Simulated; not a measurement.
## Equilibrium lattice constant a of some elemental metals

Method: RPBE (plane waves, PAW). References are measured values corrected to a static lattice. The table is a random draw of 10 from 11 solids with such references.

Values in Å.

| solid | reference | RPBE | error (%) |
|---|---|---|---|
| fcc Rh | 3.794 | 3.853 | +1.56 |
| fcc Ag | 4.062 | 4.211 | +3.67 |
| fcc Sr | 6.045 | 6.156 | +1.84 |
| bcc W | 3.16 | 3.197 | +1.17 |
| bcc K | 5.212 | 5.439 | +4.36 |
| bcc Fe | 2.853 | 2.861 | +0.28 |
| bcc V | 3.021 | 3.021 | 0.00 |
| fcc Cu | 3.595 | 3.672 | +2.14 |
| bcc Cs | 6.039 | 6.410 | +6.14 |
| bcc Na | 4.214 | 4.289 | +1.78 |

Over these 10 solids the mean error is +2.29 %, the mean absolute error 2.29 % (median 1.81 %), and the worst case bcc Cs at +6.14 %; the value is too high in 9 of 10 cases. Over all 11 the mean error is +2.20 % and the mean absolute error 2.20 % (median 1.78 %).

All these references are brought to a static lattice.

Spin–orbit coupling is left out, also for the solids with elements from indium on (bcc W, bcc Cs); its size isn't shown.

Differences are worked out from the printed values.

The program's density-functional and Hartree–Fock values are scalar-relativistic unless marked +SOC, with PAW data made under PBE.

The program's runs of these crystals have no spin polarisation, but for bcc Fe.

Density-functional runs with spin start from parallel moments for bcc Fe.

Not in this set, of the elemental metals with a reference value in our tables and a result at some level: 19 for a reference at room or unstated temperature (hcp Be, hcp Cd, hcp Co, hcp Hf, body-centred tetragonal In and 14 more); 14 for no value at RPBE (not run, a failed fit, an unstable or unbound cell, or a value held back for tests). These can be a level's worst cases. Layered and molecular crystals are counted apart. The metals Ce to Yb are counted apart.

References as tabulated in Mejia-Rodriguez and Trickey (2018), arXiv:1807.09216; Csonka et al. (2009), arXiv:0903.4037.
